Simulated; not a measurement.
# CH₄ (singlet): from Hartree-Fock to the top rungs at scale of all distances = 1.000, 6-31G

Aim: climb from Hartree-Fock through coupled cluster and multireference methods for CH₄ (singlet) at one geometry and basis, and see what each rung misses.

Method: 6-31G, core rule «outside noble gas», up to 1 orbitals frozen; program: unnamed code, Gaussian basis.

To be run: UHF; CCSD(T) on RHF; BCCD(T) on RHF; CISD; CCSDT(Q) on RHF; CISDTQ; CCSDTQ on RHF; CASSCF and MRCISD+Q, 2 electrons in 2 orbitals; CASSCF and NEVPT2, 2 electrons in 2 orbitals; CASSCF and MRCISD+Q, 8 electrons in 8 orbitals; CASSCF and NEVPT2, 8 electrons in 8 orbitals; Full CI.

16 further runs of the same task are left out: 2 for a known fault of the program, 12 that didn't finish, 2 set aside as unsound or not needed. Runs told in other sessions of the task aren't counted.

### 1 What is computed

The geometry derives from a PBE0/def2-TZVP stationary point (not a proven minimum). All distances are scaled together.

5 atoms, charge 0, spin multiplicity 1.

Atoms are counted from 1 here; the program's logs count them from 0.

Bond lengths: C1–H2 1.090 Å, C1–H3 1.090 Å, C1–H4 1.090 Å, C1–H5 1.090 Å. Angles: H2–C1–H3 109.5°, H2–C1–H4 109.5°, H2–C1–H5 109.5°, H3–C1–H4 109.5°, H3–C1–H5 109.5°, H4–C1–H5 109.5°.

In the tables R marks a restricted determinant and U an unrestricted one; 'valence' is the active space of 8 electrons in 8 orbitals; 'pair' is the active space of 2 electrons in 2 orbitals; energies count from the table's Hartree-Fock row.

### 2 UHF

Contents of in.yaml:

```yaml
crystal:
  periodic: [false, false, false]
  atoms:
    - {symbol: C, position_ang: [0.000000, 0.000000, 0.000000]}
    - {symbol: H, position_ang: [0.628037, 0.630011, 0.629222]}
    - {symbol: H, position_ang: [-0.631581, -0.626732, 0.628949]}
    - {symbol: H, position_ang: [-0.626594, 0.628165, -0.632497]}
    - {symbol: H, position_ang: [0.630138, -0.631444, -0.625675]}
basis:
  gaussian: {orbitals: 6-31G}
magnetization: {spin_polarized: true, initial_magnetization: 0}
hamiltonian: {xc: hf}
output: {orbitals: {seedname: orbitals}}
```

On the command line:

```sh
dft run in.yaml --threads 1 --pin off --events-out ev --progress --plain --max-ram 2393MiB
```

Log:

```text
Functional definition: HF
  name "HF"
  cite "Fock, Z. Phys. 61, 126 (1930) doi:10.1007/BF01340294"
  parent pbe
  exchange = exact_x
  correlation = 0
255 factors; integrals over basis functions are off by at most 2.2e-4 eV
mean field evaluation 1: about -1092.7205 eV, gradient 1.1e1 eV
mean field evaluation 2: about -1092.7151 eV, gradient 1.1e1 eV
mean field evaluation 4: about -1093.3609 eV, gradient 7.5e-1 eV
mean field evaluation 8: about -1093.3644 eV, gradient 2.1e-5 eV
mean field -1093.36436618 eV, -40.1803993483 hartree, gradient 2.1e-5 eV, S^2 0.000000; 0 other end points of the search recorded, 0 dependent functions left out
reference -1093.36436618 eV, -40.1803993483 hartree; 5, 5 occupied and 12, 12 virtual orbitals, 255 factors
Total energy: -1093.36436618 eV, -40.1803993483 hartree
```

Run time: 0.06 s. Hardware: 1 thread of Arm Neoverse V2, shared host.

From the report: ⟨S²⟩ of the determinant 0.000 (pure singlet: 0.00).

The unrestricted search falls back on the restricted solution.

### 3 CCSD(T) on RHF

in.yaml: that of step 2 with these lines changed.

```diff
@@ -10,4 +10,4 @@
   gaussian: {orbitals: 6-31G}
-magnetization: {spin_polarized: true, initial_magnetization: 0}
-hamiltonian: {xc: hf}
-output: {orbitals: {seedname: orbitals}}
+magnetization: {spin_polarized: false}
+correlation: {method: ccsd_t, electrons: outside_noble_gas}
+output: {forces: true}
```

Same command.

Log:

```text
Functional definition: HF
  name "HF"
  cite "Fock, Z. Phys. 61, 126 (1930) doi:10.1007/BF01340294"
  parent pbe
  exchange = exact_x
  correlation = 0
255 factors; integrals over basis functions are off by at most 2.2e-4 eV
mean field evaluation 1: about -1092.7205 eV, gradient 1.6e1 eV
mean field evaluation 2: about -1092.7151 eV, gradient 1.6e1 eV
mean field evaluation 4: about -1093.3609 eV, gradient 1.1e0 eV
mean field evaluation 8: about -1093.3644 eV, gradient 2.8e-6 eV
mean field evaluation 16: about -1093.3644 eV, gradient 1.2e-3 eV
mean field -1093.36436618 eV, -40.1803993483 hartree, gradient 4.1e-6 eV, S^2 0.000000; 1 other end points of the search recorded, 0 dependent functions left out
1 core orbitals not correlated: weight in the atoms' cores, before any rotation towards them, 1.000 or more for the frozen orbitals, at most 0.000 for the correlated occupied ones
reference -1093.36436618 eV, -40.1803993483 hartree; 4, 4 occupied and 12, 12 virtual orbitals, 255 factors
second order -2.68410201 eV of doubles, -0.00000000 eV of singles
cycle   1  -3.04546550 eV  change   -3.6e-1 eV  update   4.0e-2
cycle   2  -3.19256043 eV  change   -1.5e-1 eV  update   1.4e-2
cycle   3  -3.20372786 eV  change   -1.1e-2 eV  update   3.0e-3
cycle   4  -3.20432128 eV  change   -5.9e-4 eV  update   6.5e-4
cycle   5  -3.20439022 eV  change   -6.9e-5 eV  update   1.4e-4
cycle   6  -3.20441971 eV  change   -2.9e-5 eV  update   1.8e-5
cycle   7  -3.20441912 eV  change    5.9e-7 eV  update   3.4e-6
perturbative correction -0.04352801 eV, -0.0015996248 hartree
the calculation of the forces begins
Total energy: -1096.61231331 eV, -40.2997592036 hartree
Atom 0 at     0.000000     0.000000     0.000000 Å, force     0.000000    -0.000000    -0.000000 eV/Å
Atom 1 at     0.628037     0.630011     0.629222 Å, force     0.224700     0.225406     0.225128 eV/Å
Atom 2 at    -0.631581    -0.626732     0.628949 Å, force    -0.225968    -0.224233     0.225031 eV/Å
Atom 3 at    -0.626594     0.628165    -0.632497 Å, force    -0.224190     0.224752    -0.226300 eV/Å
Atom 4 at     0.630138    -0.631444    -0.625675 Å, force     0.225458    -0.225925    -0.223859 eV/Å
Dipole moment:     0.000000    -0.000000    -0.000000 e Å
```

Wall time 0.18 s (1 thread of Arm Neoverse V2, shared host).

From the report: correlation -3.2479 eV; T1 0.004; largest double amplitude 0.05.

### 4 BCCD(T) on RHF

in.yaml: that of step 3 with these lines changed.

```diff
@@ -11,3 +11,2 @@
 magnetization: {spin_polarized: false}
-correlation: {method: ccsd_t, electrons: outside_noble_gas}
-output: {forces: true}
+correlation: {method: bccd_t, electrons: outside_noble_gas}
```

The command is unchanged.

Log:

```text
Functional definition: HF
  name "HF"
  cite "Fock, Z. Phys. 61, 126 (1930) doi:10.1007/BF01340294"
  parent pbe
  exchange = exact_x
  correlation = 0
255 factors; integrals over basis functions are off by at most 2.2e-4 eV
mean field evaluation 1: about -1092.7205 eV, gradient 1.6e1 eV
mean field evaluation 2: about -1092.7151 eV, gradient 1.6e1 eV
mean field evaluation 4: about -1093.3609 eV, gradient 1.1e0 eV
mean field evaluation 8: about -1093.3644 eV, gradient 2.8e-6 eV
mean field evaluation 16: about -1093.3644 eV, gradient 1.2e-3 eV
mean field -1093.36436618 eV, -40.1803993483 hartree, gradient 4.1e-6 eV, S^2 0.000000; 1 other end points of the search recorded, 0 dependent functions left out
1 core orbitals not correlated: weight in the atoms' cores, before any rotation towards them, 1.000 or more for the frozen orbitals, at most 0.000 for the correlated occupied ones
reference -1093.36436618 eV, -40.1803993483 hartree; 4, 4 occupied and 12, 12 virtual orbitals, 255 factors
second order -2.68410201 eV of doubles, -0.00000000 eV of singles
cycle   1  -3.04578171 eV  change   -3.6e-1 eV  update   4.0e-2
cycle   2  -3.18835877 eV  change   -1.4e-1 eV  update   1.5e-2
cycle   3  -3.20151842 eV  change   -1.3e-2 eV  update   3.3e-3
cycle   4  -3.20277422 eV  change   -1.3e-3 eV  update   9.6e-4
cycle   5  -3.20285451 eV  change   -8.0e-5 eV  update   2.2e-4
cycle   6  -3.20287855 eV  change   -2.4e-5 eV  update   2.8e-5
cycle   7  -3.20288429 eV  change   -5.7e-6 eV  update   5.6e-6
perturbative correction -0.04513074 eV, -0.0016585242 hartree
Total energy: -1096.61238121 eV, -40.2997616991 hartree
```

Run time: 0.15 s. Hardware: 1 thread of Arm Neoverse V2, shared host.

From the report: correlation -3.2480 eV; largest double amplitude 0.05.

### 5 CISD

in.yaml: that of step 4 with these lines changed.

```diff
@@ -10,3 +10,2 @@
   gaussian: {orbitals: 6-31G}
-magnetization: {spin_polarized: false}
-correlation: {method: bccd_t, electrons: outside_noble_gas}
+correlation: {active_space: {ras: {orbitals: [4, 0, 12], electrons: 8, max_holes: 2, max_particles: 2}, fixed_orbitals: true}}
```

The command is unchanged.

Log:

```text
Functional definition: HF
  name "HF"
  cite "Fock, Z. Phys. 61, 126 (1930) doi:10.1007/BF01340294"
  parent pbe
  exchange = exact_x
  correlation = 0
255 factors; integrals over basis functions are off by at most 2.2e-4 eV
mean field evaluation 1: about -1092.7205 eV, gradient 1.6e1 eV
mean field evaluation 2: about -1092.7151 eV, gradient 1.6e1 eV
mean field evaluation 4: about -1093.3609 eV, gradient 1.1e0 eV
mean field evaluation 8: about -1093.3644 eV, gradient 2.8e-6 eV
mean field -1093.36436618 eV, -40.1803993483 hartree, gradient 4.1e-6 eV, S^2 0.000000; 0 other end points of the search recorded, 0 dependent functions left out
reference -1093.36436618 eV, -40.1803993483 hartree; 5, 5 occupied and 12, 12 virtual orbitals, 255 factors
state -1096.44469280 eV, -40.2935992635 hartree
Total energy: -1096.44469280 eV, -40.2935992635 hartree
```

Run time: 0.18 s. Hardware: 1 thread of Arm Neoverse V2, shared host.

From the report: 889 determinants.

### 6 CCSDT(Q) on RHF

in.yaml: that of step 5 with these lines changed.

```diff
@@ -10,2 +10,3 @@
   gaussian: {orbitals: 6-31G}
-correlation: {active_space: {ras: {orbitals: [4, 0, 12], electrons: 8, max_holes: 2, max_particles: 2}, fixed_orbitals: true}}
+magnetization: {spin_polarized: false}
+correlation: {method: ccsdt_q, electrons: outside_noble_gas}
```

Same command.

Log:

```text
Functional definition: HF
  name "HF"
  cite "Fock, Z. Phys. 61, 126 (1930) doi:10.1007/BF01340294"
  parent pbe
  exchange = exact_x
  correlation = 0
398 factors; integrals over basis functions are off by at most 3.0e-8 eV
mean field evaluation 1: about -1092.7205 eV, gradient 1.6e1 eV
mean field evaluation 2: about -1092.7151 eV, gradient 1.6e1 eV
mean field evaluation 4: about -1093.3609 eV, gradient 1.1e0 eV
mean field evaluation 8: about -1093.3644 eV, gradient 2.8e-6 eV
mean field evaluation 16: about -1093.3644 eV, gradient 1.2e-3 eV
mean field -1093.36440287 eV, -40.1804006966 hartree, gradient 4.2e-6 eV, S^2 0.000000; 1 other end points of the search recorded, 0 dependent functions left out
1 core orbitals not correlated: weight in the atoms' cores, before any rotation towards them, 1.000 or more for the frozen orbitals, at most 0.000 for the correlated occupied ones
reference -1093.36440287 eV, -40.1804006966 hartree; 4, 4 occupied and 12, 12 virtual orbitals, 398 factors
second order -2.68415538 eV of doubles, -0.00000000 eV of singles
cycle   1  -3.04548680 eV  change   -3.6e-1 eV  update   4.3e-2
cycle   2  -3.23785849 eV  change   -1.9e-1 eV  update   1.6e-2
cycle   3  -3.25340192 eV  change   -1.6e-2 eV  update   3.7e-3
cycle   4  -3.25365457 eV  change   -2.5e-4 eV  update   1.1e-3
cycle   5  -3.25369656 eV  change   -4.2e-5 eV  update   2.6e-4
cycle   6  -3.25370742 eV  change   -1.1e-5 eV  update   4.4e-5
cycle   7  -3.25374021 eV  change   -3.3e-5 eV  update   1.2e-5
cycle   8  -3.25374227 eV  change   -2.1e-6 eV  update   2.1e-6
cycle   9  -3.25374082 eV  change    1.5e-6 eV  update   5.0e-7
cycle  10  -3.25374094 eV  change   -1.2e-7 eV  update   1.1e-7
perturbative correction -0.00228143 eV, -0.0000838410 hartree
Total energy: -1096.62042525 eV, -40.3000573118 hartree
```

Run time: 0.36 s. Hardware: 1 thread of Arm Neoverse V2, shared host.

From the report: correlation -3.2560 eV; T1 0.003; largest double amplitude 0.05.

### 7 CISDTQ

in.yaml: that of step 6 with these lines changed.

```diff
@@ -10,3 +10,2 @@
   gaussian: {orbitals: 6-31G}
-magnetization: {spin_polarized: false}
-correlation: {method: ccsdt_q, electrons: outside_noble_gas}
+correlation: {active_space: {ras: {orbitals: [4, 0, 12], electrons: 8, max_holes: 4, max_particles: 4}, fixed_orbitals: true}}
```

The command is unchanged.

Log:

```text
Functional definition: HF
  name "HF"
  cite "Fock, Z. Phys. 61, 126 (1930) doi:10.1007/BF01340294"
  parent pbe
  exchange = exact_x
  correlation = 0
255 factors; integrals over basis functions are off by at most 2.2e-4 eV
mean field evaluation 1: about -1092.7205 eV, gradient 1.6e1 eV
mean field evaluation 2: about -1092.7151 eV, gradient 1.6e1 eV
mean field evaluation 4: about -1093.3609 eV, gradient 1.1e0 eV
mean field evaluation 8: about -1093.3644 eV, gradient 2.8e-6 eV
mean field -1093.36436618 eV, -40.1803993483 hartree, gradient 4.1e-6 eV, S^2 0.000000; 0 other end points of the search recorded, 0 dependent functions left out
reference -1093.36436618 eV, -40.1803993483 hartree; 5, 5 occupied and 12, 12 virtual orbitals, 255 factors
state -1096.61523849 eV, -40.2998667019 hartree
Total energy: -1096.61523849 eV, -40.2998667019 hartree
```

Wall time 0.81 s (1 thread of Arm Neoverse V2, shared host).

From the report: 71,423 determinants.

### 8 CCSDTQ on RHF

in.yaml: that of step 7 with these lines changed.

```diff
@@ -10,2 +10,3 @@
   gaussian: {orbitals: 6-31G}
-correlation: {active_space: {ras: {orbitals: [4, 0, 12], electrons: 8, max_holes: 4, max_particles: 4}, fixed_orbitals: true}}
+magnetization: {spin_polarized: false}
+correlation: {method: ccsdtq, electrons: outside_noble_gas}
```

The command is unchanged.

Log:

```text
Functional definition: HF
  name "HF"
  cite "Fock, Z. Phys. 61, 126 (1930) doi:10.1007/BF01340294"
  parent pbe
  exchange = exact_x
  correlation = 0
398 factors; integrals over basis functions are off by at most 3.0e-8 eV
mean field evaluation 1: about -1092.7205 eV, gradient 1.6e1 eV
mean field evaluation 2: about -1092.7151 eV, gradient 1.6e1 eV
mean field evaluation 4: about -1093.3609 eV, gradient 1.1e0 eV
mean field evaluation 8: about -1093.3644 eV, gradient 2.8e-6 eV
mean field evaluation 16: about -1093.3644 eV, gradient 1.2e-3 eV
mean field -1093.36440287 eV, -40.1804006966 hartree, gradient 4.2e-6 eV, S^2 0.000000; 1 other end points of the search recorded, 0 dependent functions left out
1 core orbitals not correlated: weight in the atoms' cores, before any rotation towards them, 1.000 or more for the frozen orbitals, at most 0.000 for the correlated occupied ones
reference -1093.36440287 eV, -40.1804006966 hartree; 4, 4 occupied and 12, 12 virtual orbitals, 398 factors
second order -2.68415538 eV of doubles, -0.00000000 eV of singles
cycle   1  -3.04548658 eV  change   -3.6e-1 eV  update   4.3e-2
cycle   2  -3.24522049 eV  change   -2.0e-1 eV  update   1.7e-2
cycle   3  -3.25450431 eV  change   -9.3e-3 eV  update   3.8e-3
cycle   4  -3.25581277 eV  change   -1.3e-3 eV  update   1.2e-3
cycle   5  -3.25588545 eV  change   -7.3e-5 eV  update   2.6e-4
cycle   6  -3.25584680 eV  change    3.9e-5 eV  update   4.2e-5
cycle   7  -3.25587610 eV  change   -2.9e-5 eV  update   1.4e-5
cycle   8  -3.25588244 eV  change   -6.3e-6 eV  update   2.9e-6
cycle   9  -3.25587974 eV  change    2.7e-6 eV  update   7.3e-7
cycle  10  -3.25587979 eV  change   -5.1e-8 eV  update   1.7e-7
Total energy: -1096.62028266 eV, -40.3000520720 hartree
```

Wall time 1.7 s (1 thread of Arm Neoverse V2, shared host).

From the report: correlation -3.2559 eV; T1 0.003; largest double amplitude 0.05.

(Continued in part 2 of 2.)
